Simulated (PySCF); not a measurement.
PySCF job for H2Si, SMILES [SiH2] (connectivity only; charge and spin as stated), charge -1, multiplicity 2, ωB97X/def2-TZVPD. Geometry: PBE-D3(BJ)/def2-TZVPD. The multiplicity is an assumed one; other spin states were not compared. The isomer is the one that the SMILES or the coordinates give; other isomers of the formula were not compared.

```python
import numpy as np
from pyscf import gto, scf, dft, lo
from pyscf.data import radii
from pyscf.prop.polarizability import uks as pol

mol = gto.M(
    atom='''
    Si    0.00000000    0.00000000    0.13672984
    H    -0.00000000    1.11951216   -0.95710890
    H     0.00000000   -1.11951219   -0.95710886
    ''',
    basis='def2-TZVPD',
    charge=-1,
    spin=1,
    max_memory=1600,
    verbose=4,
)
mf = dft.UKS(mol, xc='wb97x').density_fit(auxbasis='def2-universal-jkfit')
mf.grids.level = 3
mf.conv_tol = 1e-10
mf.max_cycle = 100
mf.kernel()
fine, coarse = mf.grids, dft.Grids(mol).set(level=1).build(with_non0tab=True)
for _ in range(3):  # follow internal instabilities
    mf.grids = coarse
    mo, _, stable, _ = mf.stability(return_status=True, nroots=4)
    mf.grids = fine
    if stable:
        break
    mf.kernel(mf.make_rdm1(mo, mf.mo_occ))
mf.analyze()

dm = mf.make_rdm1()
dma, dmb = (dm[0], dm[1]) if dm.ndim == 3 else (dm / 2, dm / 2)
S, Zs, sl = mol.intor('int1e_ovlp'), mol.atom_charges(), mol.aoslice_by_atom()[:, 2:]
def atom_sum(d, blocks=sl):
    return np.array([d[p0:p1].sum() for p0, p1 in blocks])
pop = {'Mulliken': (atom_sum(np.diag(dma @ S)), atom_sum(np.diag(dmb @ S)))}
for name, c in (('lowdin', lo.orth_ao(mol, 'lowdin', pre_orth_ao=None)), ('meta_lowdin', lo.orth_ao(mol, 'meta_lowdin'))):
    c = S @ c
    pop[name] = (atom_sum(np.diag(c.T @ dma @ c)), atom_sum(np.diag(c.T @ dmb @ c)))

for name, (a, b) in pop.items():
    print(name, 'charges', (Zs - a - b).round(4), 'spin', (a - b).round(4))
PS, RS = (dma + dmb) @ S, (dma - dmb) @ S
mayer = np.array([[(PS[a:b, c:d] * PS[c:d, a:b].T + RS[a:b, c:d] * RS[c:d, a:b].T).sum() for c, d in sl] for a, b in sl])
c = S @ lo.orth_ao(mol, 'lowdin', pre_orth_ao=None)
wa, wb = c.T @ dma @ c, c.T @ dmb @ c
wiberg = np.array([[2 * (wa[a:b, e:f]**2 + wb[a:b, e:f]**2).sum() for e, f in sl] for a, b in sl])
for i in range(mol.natm):
    for j in range(i):
        if max(mayer[i, j], wiberg[i, j]) > 0.1:
            print(f'bond order {mol.atom_symbol(j)}{j + 1}-{mol.atom_symbol(i)}{i + 1}: Mayer {mayer[i, j]:.3f}, Wiberg (Lowdin) {wiberg[i, j]:.3f}')
# multipoles about the centre of nuclear charge
Zn = np.array([gto.charge(mol.atom_pure_symbol(i)) for i in range(mol.natm)])
O = Zn @ mol.atom_coords() / Zn.sum()
R = mol.atom_coords() - O
with mol.with_common_orig(O):
    r, rr = mol.intor('int1e_r'), mol.intor('int1e_rr').reshape(3, 3, mol.nao, mol.nao)
dip = (Zs @ R - np.einsum('xij,ij->x', r, dma + dmb)) * 2.541746473
q2 = np.einsum('a,ax,ay->xy', Zs, R, R) - np.einsum('xyij,ij->xy', rr, dma + dmb)
quad = (1.5 * q2 - 0.5 * np.trace(q2) * np.eye(3)) * 1.3450342
print('dipole / D', dip.round(4), 'traceless quadrupole (Buckingham) / D A', quad.round(4))
# charges fitted to the electrostatic potential on shells of 1.4 to 2.0 van der Waals radii
rv = radii.VDW[Zn]
leb = dft.LebedevGrid.MakeAngularGrid(50)[:, :3]
pts = np.vstack([p for s in (1.4, 1.6, 1.8, 2.0) for i in range(mol.natm) for p in [mol.atom_coord(i) + s * rv[i] * leb]
                 for p in [p[(np.linalg.norm(p[:, None] - mol.atom_coords(), axis=2) >= s * rv - 1e-6).all(1)]]])
A = 1 / np.linalg.norm(pts[:, None] - mol.atom_coords(), axis=2)
V = A @ Zs - np.hstack([np.einsum('gij,ij->g', mol.intor('int1e_grids', grids=p), dma + dmb) for p in np.array_split(pts, 40)])
n = mol.natm
esp = np.linalg.solve(np.block([[A.T @ A, np.ones((n, 1))], [np.ones((1, n)), np.zeros((1, 1))]]), np.r_[A.T @ V, mol.charge])[:n]
print('ESP charges', esp.round(4))
p = pol.Polarizability(mf)
p.max_cycle_cphf = 60
try:
    alpha = p.polarizability()
except RuntimeError as err:
    print('polarisability failed:', err)
```

It prints:

```
PySCF version 2.14.0

[INPUT] verbose = 4
[INPUT] num. atoms = 3
[INPUT] num. electrons = 17
[INPUT] charge = -1
[INPUT] spin (= nelec alpha-beta = 2S) = 1
[INPUT] symmetry False subgroup None
[INPUT] Mole.unit = angstrom
[INPUT] Symbol           X                Y                Z      unit          X                Y                Z       unit  Magmom
[INPUT]  1 Si     0.000000000000   0.000000000000   0.136729840000 AA    0.000000000000   0.000000000000   0.258381950656 Bohr   0.0
[INPUT]  2 H      0.000000000000   1.119512160000  -0.957108900000 AA    0.000000000000   2.115571375520  -1.808673692384 Bohr   0.0
[INPUT]  3 H      0.000000000000  -1.119512190000  -0.957108860000 AA    0.000000000000  -2.115571432212  -1.808673616795 Bohr   0.0

nuclear repulsion = 9.70295694795763
number of shells = 25
number of NR pGTOs = 91
number of NR cGTOs = 61
basis = def2-TZVPD
ecp = {}


******** <class 'pyscf.df.df_jk.DFUKS'> ********
method = DFUKS
initial guess = minao
damping factor = 0
level_shift factor = 0
DIIS = <class 'pyscf.scf.diis.CDIIS'>
diis_start_cycle = 1
diis_space = 8
diis_damp = 0
SCF conv_tol = 1e-10
SCF conv_tol_grad = None
SCF max_cycles = 100
direct_scf = False
number electrons alpha = 9  beta = 8
XC library pyscf.dft.libxc version 7.1.2
    S. Lehtola, C. Steigemann, M. J. T. Oliveira, and M. A. L. Marques,  SoftwareX 7, 1–5 (2018)
XC functionals = wb97x
    J.-D. Chai and M. Head-Gordon,  J. Chem. Phys. 128, 084106 (2008)
radial grids:
    Treutler-Ahlrichs [JCP 102, 346 (1995); DOI:10.1063/1.469408] (M4) radial grids

becke partition: Becke, JCP 88, 2547 (1988); DOI:10.1063/1.454033
pruning grids: <function nwchem_prune>
grids dens level: 3
symmetrized grids: False
atomic radii adjust function: <function treutler_atomic_radii_adjust>
small_rho_cutoff = 0
Set gradient conv threshold to 1e-05
tot grids = 38800
******** <class 'pyscf.df.df.DF'> ********
auxbasis = def2-universal-jkfit
Create RSH-DF object <pyscf.df.df.DF object> for omega=0.3
******** <class 'pyscf.df.df.DF'> ********
auxbasis = auxmol.basis = def2-universal-jkfit
init E= -290.282002407132
  alpha nocc = 9  HOMO = -0.108428824897526  LUMO = 0.0598137081081172
  beta  nocc = 8  HOMO = -0.237097651895132  LUMO = -0.108428824897528

WARN: HOMO -0.108428824897526 >= LUMO -0.108428824897528

cycle= 1 E= -290.62286880916  delta_E= -0.341  |g|= 0.118  |ddm|= 0.784
  alpha nocc = 9  HOMO = -0.000513761999931361  LUMO = 0.247864096609312
  beta  nocc = 8  HOMO = -0.0497662671546184  LUMO = 0.227123091147103
  HOMO = -0.000513761999931  LUMO = 0.227123091147  gap/eV = 6.19431
cycle= 2 E= -290.640640842052  delta_E= -0.0178  |g|= 0.0402  |ddm|= 0.552
  alpha nocc = 9  HOMO = -0.0354257255711552  LUMO = 0.231176144661211
  beta  nocc = 8  HOMO = -0.0850978184892632  LUMO = 0.197787670048363
  HOMO = -0.0354257255712  LUMO = 0.197787670048  gap/eV = 6.34606
cycle= 3 E= -290.641956211682  delta_E= -0.00132  |g|= 0.0141  |ddm|= 0.218
  alpha nocc = 9  HOMO = -0.0369240308112229  LUMO = 0.227747945102166
  beta  nocc = 8  HOMO = -0.0860387718127935  LUMO = 0.195726087571311
  HOMO = -0.0369240308112  LUMO = 0.195726087571  gap/eV = 6.33073
cycle= 4 E= -290.64217056075  delta_E= -0.000214  |g|= 0.00521  |ddm|= 0.102
  alpha nocc = 9  HOMO = -0.0390175747070298  LUMO = 0.225539964579911
  beta  nocc = 8  HOMO = -0.0873795848755279  LUMO = 0.193928045192346
  HOMO = -0.039017574707  LUMO = 0.193928045192  gap/eV = 6.33877
cycle= 5 E= -290.642227117601  delta_E= -5.66e-05  |g|= 0.00136  |ddm|= 0.0671
  alpha nocc = 9  HOMO = -0.039545850413452  LUMO = 0.225257045496299
  beta  nocc = 8  HOMO = -0.0873840728840314  LUMO = 0.193786987766348
  HOMO = -0.0395458504135  LUMO = 0.193786987766  gap/eV = 6.34931
cycle= 6 E= -290.642234028468  delta_E= -6.91e-06  |g|= 0.000409  |ddm|= 0.0167
  alpha nocc = 9  HOMO = -0.0395681161339105  LUMO = 0.225278916487257
  beta  nocc = 8  HOMO = -0.087327262716725  LUMO = 0.193905079131437
  HOMO = -0.0395681161339  LUMO = 0.193905079131  gap/eV = 6.35313
cycle= 7 E= -290.642234726983  delta_E= -6.99e-07  |g|= 8.26e-05  |ddm|= 0.00445
  alpha nocc = 9  HOMO = -0.0395714829728266  LUMO = 0.225302208263003
  beta  nocc = 8  HOMO = -0.0873257861738992  LUMO = 0.193917407890313
  HOMO = -0.0395714829728  LUMO = 0.19391740789  gap/eV = 6.35356
cycle= 8 E= -290.642234753679  delta_E= -2.67e-08  |g|= 2.17e-05  |ddm|= 0.00115
  alpha nocc = 9  HOMO = -0.0395661818557471  LUMO = 0.225304282405951
  beta  nocc = 8  HOMO = -0.0873216270083059  LUMO = 0.193920659725043
  HOMO = -0.0395661818557  LUMO = 0.193920659725  gap/eV = 6.35350
cycle= 9 E= -290.642234755149  delta_E= -1.47e-09  |g|= 7.58e-06  |ddm|= 0.000123
  alpha nocc = 9  HOMO = -0.0395667644559374  LUMO = 0.225303010716157
  beta  nocc = 8  HOMO = -0.0873233686068708  LUMO = 0.193919592479951
  HOMO = -0.0395667644559  LUMO = 0.19391959248  gap/eV = 6.35349
cycle= 10 E= -290.642234755319  delta_E= -1.7e-10  |g|= 2.18e-06  |ddm|= 4.08e-05
[...]
MO #37  energy= 1.35568708715951   | 1.37463873003405   occ= 0 | 0
MO #38  energy= 1.35938321278483   | 1.38388215197576   occ= 0 | 0
MO #39  energy= 1.36514069084572   | 1.3848527713745    occ= 0 | 0
MO #40  energy= 1.40893320720489   | 1.41626021920751   occ= 0 | 0
MO #41  energy= 1.41982454233675   | 1.42321021528426   occ= 0 | 0
MO #42  energy= 1.42384033174689   | 1.43330567746093   occ= 0 | 0
MO #43  energy= 1.43428963906514   | 1.44958816708509   occ= 0 | 0
MO #44  energy= 1.46094543136087   | 1.46856120965794   occ= 0 | 0
MO #45  energy= 1.50781898416238   | 1.52156199832375   occ= 0 | 0
MO #46  energy= 1.54085818023011   | 1.56118796653078   occ= 0 | 0
MO #47  energy= 1.57721245426334   | 1.58776162477539   occ= 0 | 0
MO #48  energy= 1.8123210886931    | 1.81449805720272   occ= 0 | 0
MO #49  energy= 1.83951077728438   | 1.84177480445335   occ= 0 | 0
MO #50  energy= 2.10646845598746   | 2.10670680150708   occ= 0 | 0
MO #51  energy= 2.1948956866266    | 2.20058299713935   occ= 0 | 0
MO #52  energy= 2.23679157808267   | 2.2435656325736    occ= 0 | 0
MO #53  energy= 2.3585281825042    | 2.35961718636592   occ= 0 | 0
MO #54  energy= 2.63626529769366   | 2.63668570390283   occ= 0 | 0
MO #55  energy= 2.78961707049776   | 2.79238670104103   occ= 0 | 0
MO #56  energy= 3.10188651818587   | 3.10017120157992   occ= 0 | 0
MO #57  energy= 3.13368773043339   | 3.13132608980778   occ= 0 | 0
MO #58  energy= 6.36855044243819   | 6.38179670970727   occ= 0 | 0
MO #59  energy= 6.55932373843602   | 6.56343936509314   occ= 0 | 0
MO #60  energy= 6.56040601100907   | 6.56397688713297   occ= 0 | 0
MO #61  energy= 10.1947469180031   | 10.2001452586252   occ= 0 | 0

To work with the spin densities directly, `use mulliken_meta_spin()` only printing them here.

 ** Mulliken spin pop alpha/beta on meta-lowdin orthogonal AOs **
 ** Mulliken Spin Density (per AO)  **
spin_pop of  0 Si 1s       -0.00000
spin_pop of  0 Si 2s        0.00001
spin_pop of  0 Si 3s        0.03442
spin_pop of  0 Si 4s       -0.00034
spin_pop of  0 Si 5s       -0.00051
spin_pop of  0 Si 6s       -0.00013
spin_pop of  0 Si 2px       0.00004
spin_pop of  0 Si 2py       0.00000
spin_pop of  0 Si 2pz       0.00000
spin_pop of  0 Si 3px       0.97490
spin_pop of  0 Si 3py       0.01579
spin_pop of  0 Si 3pz      -0.01662
spin_pop of  0 Si 4px       0.01912
spin_pop of  0 Si 4py       0.00027
spin_pop of  0 Si 4pz      -0.00445
spin_pop of  0 Si 5px       0.00080
spin_pop of  0 Si 5py      -0.00034
spin_pop of  0 Si 5pz      -0.00054
spin_pop of  0 Si 6px       0.00008
spin_pop of  0 Si 6py      -0.00001
spin_pop of  0 Si 6pz      -0.00002
spin_pop of  0 Si 3dxy      0.00000
spin_pop of  0 Si 3dyz      0.00021
spin_pop of  0 Si 3dz^2     0.00156
spin_pop of  0 Si 3dxz      0.00026
spin_pop of  0 Si 3dx2-y2    0.00259
spin_pop of  0 Si 4dxy      0.00000
spin_pop of  0 Si 4dyz      0.00005
spin_pop of  0 Si 4dz^2    -0.00004
spin_pop of  0 Si 4dxz      0.00010
spin_pop of  0 Si 4dx2-y2   -0.00006
spin_pop of  0 Si 5dxy      0.00000
spin_pop of  0 Si 5dyz     -0.00020
spin_pop of  0 Si 5dz^2    -0.00002
spin_pop of  0 Si 5dxz      0.00008
spin_pop of  0 Si 5dx2-y2   -0.00005
spin_pop of  0 Si 4f-3      0.00003
spin_pop of  0 Si 4f-2      0.00000
spin_pop of  0 Si 4f-1      0.00005
spin_pop of  0 Si 4f+0     -0.00001
spin_pop of  0 Si 4f+1      0.00001
spin_pop of  0 Si 4f+2     -0.00002
spin_pop of  0 Si 4f+3      0.00000
spin_pop of  1 H 1s       -0.01554
spin_pop of  1 H 2s       -0.00004
spin_pop of  1 H 3s        0.00012
spin_pop of  1 H 2px       0.00119
spin_pop of  1 H 2py      -0.00007
spin_pop of  1 H 2pz      -0.00030
spin_pop of  1 H 3px       0.00112
spin_pop of  1 H 3py       0.00004
spin_pop of  1 H 3pz      -0.00002
spin_pop of  2 H 1s       -0.01554
spin_pop of  2 H 2s       -0.00004
spin_pop of  2 H 3s        0.00012
spin_pop of  2 H 2px       0.00119
spin_pop of  2 H 2py      -0.00007
spin_pop of  2 H 2pz      -0.00030
spin_pop of  2 H 3px       0.00112
spin_pop of  2 H 3py       0.00004
spin_pop of  2 H 3pz      -0.00002
 ** Mulliken Spin Density (per atom)  **
spin density of  0 Si =      1.02700
spin density of  1 H =     -0.01350
spin density of  2 H =     -0.01350
 ** Mulliken pop alpha/beta on meta-lowdin orthogonal AOs **
 ** Mulliken pop       alpha | beta **
pop of  0 Si 1s        0.99999 | 0.99999
pop of  0 Si 2s        0.99986 | 0.99985
pop of  0 Si 3s        0.83004 | 0.79562
pop of  0 Si 4s        0.00772 | 0.00806
pop of  0 Si 5s        0.00023 | 0.00073
pop of  0 Si 6s        0.00005 | 0.00018
pop of  0 Si 2px       0.99995 | 0.99990
pop of  0 Si 2py       0.99993 | 0.99992
pop of  0 Si 2pz       0.99994 | 0.99993
pop of  0 Si 3px       0.97494 | 0.00005
pop of  0 Si 3py       0.39013 | 0.37434
pop of  0 Si 3pz       0.60675 | 0.62337
pop of  0 Si 4px       0.01914 | 0.00002
pop of  0 Si 4py       0.00037 | 0.00010
pop of  0 Si 4pz       0.00598 | 0.01043
pop of  0 Si 5px       0.00082 | 0.00002
pop of  0 Si 5py       0.00073 | 0.00106
pop of  0 Si 5pz       0.00122 | 0.00176
pop of  0 Si 6px       0.00008 | 0.00000
pop of  0 Si 6py       0.00002 | 0.00004
pop of  0 Si 6pz       0.00005 | 0.00006
pop of  0 Si 3dxy      0.00000 | 0.00000
pop of  0 Si 3dyz      0.00635 | 0.00614
pop of  0 Si 3dz^2     0.00270 | 0.00114
pop of  0 Si 3dxz      0.00026 | 0.00000
pop of  0 Si 3dx2-y2    0.00491 | 0.00232
pop of  0 Si 4dxy      0.00000 | 0.00000
pop of  0 Si 4dyz      0.00011 | 0.00006
pop of  0 Si 4dz^2     0.00005 | 0.00010
pop of  0 Si 4dxz      0.00010 | 0.00000
pop of  0 Si 4dx2-y2    0.00066 | 0.00072
pop of  0 Si 5dxy      0.00000 | 0.00000
pop of  0 Si 5dyz      0.00073 | 0.00093
pop of  0 Si 5dz^2     0.00002 | 0.00004
pop of  0 Si 5dxz      0.00008 | 0.00000
pop of  0 Si 5dx2-y2    0.00028 | 0.00033
pop of  0 Si 4f-3      0.00004 | 0.00000
pop of  0 Si 4f-2      0.00000 | 0.00000
pop of  0 Si 4f-1      0.00015 | 0.00011
pop of  0 Si 4f+0      0.00002 | 0.00002
pop of  0 Si 4f+1      0.00001 | 0.00000
pop of  0 Si 4f+2      0.00012 | 0.00015
pop of  0 Si 4f+3      0.00000 | 0.00000
pop of  1 H 1s        0.56640 | 0.58194
pop of  1 H 2s        0.00021 | 0.00025
pop of  1 H 3s        0.00048 | 0.00036
pop of  1 H 2px       0.00119 | 0.00000
pop of  1 H 2py       0.00009 | 0.00016
pop of  1 H 2pz       0.00062 | 0.00092
pop of  1 H 3px       0.00112 | 0.00000
pop of  1 H 3py       0.00092 | 0.00088
pop of  1 H 3pz       0.00171 | 0.00173
pop of  2 H 1s        0.56640 | 0.58194
pop of  2 H 2s        0.00021 | 0.00025
pop of  2 H 3s        0.00048 | 0.00036
pop of  2 H 2px       0.00119 | 0.00000
pop of  2 H 2py       0.00009 | 0.00016
pop of  2 H 2pz       0.00062 | 0.00092
pop of  2 H 3px       0.00112 | 0.00000
pop of  2 H 3py       0.00092 | 0.00088
pop of  2 H 3pz       0.00171 | 0.00173
In total             9.00000 | 8.00000
 [note: PySCF takes these on meta-Lowdin orbitals]
 ** Mulliken atomic charges   ( Nelec_alpha | Nelec_beta ) **
charge of  0Si =     -0.68202  (     7.85451      6.82751 )
charge of  1H =     -0.15899  (     0.57275      0.58624 )
charge of  2H =     -0.15899  (     0.57275      0.58624 )

WARN: System has nonzero charge -1; the dipole moment is origin-dependent.
Location of origin: [0. 0. 0.]

Dipole moment(X, Y, Z, Debye): -0.00000, -0.00000, -0.29033
Mulliken charges [-0.9013 -0.0493 -0.0493] spin [ 1.005  -0.0025 -0.0025]
lowdin charges [-0.2313 -0.3844 -0.3844] spin [0.8194 0.0903 0.0903]
meta_lowdin charges [-0.682 -0.159 -0.159] spin [ 1.027  -0.0135 -0.0135]
bond order Si1-H2: Mayer 1.173, Wiberg (Lowdin) 1.466
bond order Si1-H3: Mayer 1.173, Wiberg (Lowdin) 1.466
bond order H2-H3: Mayer -0.019, Wiberg (Lowdin) 0.252
dipole / D [-0.     -0.     -0.2903] traceless quadrupole (Buckingham) / D A [[ 1.1469 -0.      0.    ]
 [-0.      1.4057 -0.    ]
 [ 0.     -0.     -2.5526]]
ESP charges [-0.9135 -0.0432 -0.0432]
Isotropic polarizability 71.0612886573
Polarizability anisotropy 8.85926252783
```

Self-consistency was reached.
